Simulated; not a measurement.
RbMnF3 (cubic perovskite, Pm-3m) at seven volumes, r²SCAN (plane waves, PAW), shape and atoms relaxed at each. One row is withheld.

```csv
V (Å³/atom),P (GPa)
13.726,8.44
14.179,5.13
14.631,?
15.084,0.00
15.537,-1.97
15.989,-3.65
16.442,-5.06
```

### Question
Fit the shown pressures and predict the withheld one.

### Answer
Third-order Birch–Murnaghan: P = (3/2)B₀(x^(7/2) − x^(5/2))[1 + (3/4)(B′ − 4)(x − 1)] with x = (V₀/V)^(2/3). Least squares on the six rows gives V₀ = 15.085 Å³/atom, B₀ = 71.72 GPa, B′ = 4.65. At V = 14.631, x = 1.0206 and P = 2.35 GPa. The run itself gave 2.35 GPa.

A phase with this formula and space group has been measured at room temperature (as given in R. M. Dubrovin, A. C. Garcia-Castro, N. V. Siverin et al., Physical review. B. (2021), arXiv:2110.13026). The r²SCAN relaxation kept the symmetry of its start, as lowered by the spin order; whether a distortion lowers the energy is not shown. Magnetic state: antiferromagnetic, chosen from 4 collinear starts compared on coarse meshes (ties went to the first, and starts can fall back to one state), not a proven ground state. Other orbital occupations within this spin state were not tried. No Hubbard U is applied.

Potentials: the later of the program's two PAW sets.
